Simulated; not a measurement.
Property card for Eu

Eu:
```yaml
crystal:
  lattice:
    - [-2.13371, 2.13371, 2.13371]
    - [2.13371, -2.13371, 2.13371]
    - [2.13371, 2.13371, -2.13371]
  atoms:
    - { symbol: Eu, position: [0.00000, 0.00000, 0.00000] }
```
The run is spin-polarised; directions of the spins, atom by atom: ↑.

Space group Im-3m (No. 229), bcc (W type); conventional cell a = 4.2674 Å, b = 4.2674 Å, c = 4.2674 Å, α = 90.00°, β = 90.00°, γ = 90.00°.

Method: PBE+D3(BJ) (plane waves, PAW). Structure relaxed to zero pressure with the same functional. Other levels are named where they apply.

Cell and energy:

| Item | Result |
|---|---|
| Volume per atom | 38.86 Å³ |
| Density | 6.49 g/cm³ |

Electronic structure:

| Quantity | Result |
|---|---|
| Electronic character | metallic (no gap) |
| Density of states at the Fermi level | 1.1 states/eV per atom (mean over ±0.08 eV) |

Magnetism:

| Quantity | Result |
|---|---|
| Magnetic order | ferromagnetic |
| Net moment | 7.22 μB per atom |

Mechanics:

| Quantity | Value |
|---|---|
| Bulk modulus (Birch–Murnaghan fit) | 154 kbar |
| Pressure derivative B′ | 3.6 |
| Elastic constants (relaxed ions, GPa) | C11 = 17.0, C12 = 14.7, C44 = 18.3 |
| Mechanical stability | stable (all eigenvalues of C positive) |

Measured values beside these (the calculation is for a static lattice, so differences also hold thermal and zero-point effects unless the basis says static lattice):

| quantity | measured | PBE+D3(BJ) | basis and source |
|---|---|---|---|
| B₀ (GPa) | 10.9 | 15.4 | room temperature; as given in arXiv:1012.3782 |

The cell was relaxed with PBE+D3(BJ) under the symmetry of its start. The final state is ferromagnetic, chosen from 3 collinear starts compared on coarse meshes (ties went to the first, and starts can fall back to one state), not a proven ground state. Textbook magnetic order: helical. The volume lies over 15 % below that of the usual cell of this phase: another minimum, or an error of the functional. The 4f shell is in the valence, and the state reached may lie above the lowest one. No Hubbard U is applied. The pairwise dispersion correction was not fitted to metals. As this level gives no gap, shear constants depend on the k-mesh and smearing (Fermi–Dirac, 0.1 eV here). Scalar-relativistic: spin–orbit coupling is off unless named, which matters more the heavier the elements.

Potentials: the later of the program's two PAW sets.
